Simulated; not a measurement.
We consider rock-salt RbCl, described by r²SCAN0 (plane waves, PAW).

Run with plane-wave cutoff 520 eV, 8×8×8 k mesh, Fermi–Dirac smearing 0.01 eV, scalar-relativistic PAW data made under PBE.

Energies at three volumes about the minimum:

```tsv
V (Å³/atom)	E − E_lowest (meV/atom)
35.195	0.80
35.940	0.00
36.839	1.20
```

Question: Fit a parabola by hand: where is the minimum, what lattice constant follows, and what is the bulk modulus?

Answer: Slopes: (0.00 − 0.80)/(35.940 − 35.195) = -1.074 and (1.20 − 0.00)/(36.839 − 35.940) = 1.335 meV/Å³. Curvature E″ = 2 × (1.335 − (-1.074))/(36.839 − 35.195) = 2.931 meV/Å⁶. From the middle of the first interval, the slope vanishes at V0 = 35.5675 − (-1.074)/2.931 = 35.934 Å³/atom. B = V0 E″ = 35.934 × 2.931 meV/Å³ × 0.1602 GPa per meV/Å³ = 16.9 GPa. With 8 atoms in the cube, a = (8 × 35.934)^(1/3) = 6.600 Å. The full Birch–Murnaghan fit to all volumes gives V0 = 35.916 Å³/atom and B0 = 17.0 GPa.

Measured, for comparison: bulk modulus 18.7 GPa (4 K, zero-point motion not removed; as tabulated in Doll and Stoll (1998), arXiv:cond-mat/9801031); lattice constant a 6.532 Å (low temperature, zero-point motion not removed; as tabulated in Doll and Stoll (1998), arXiv:cond-mat/9801031). Computed (rounded) less measured: bulk modulus -9 %.
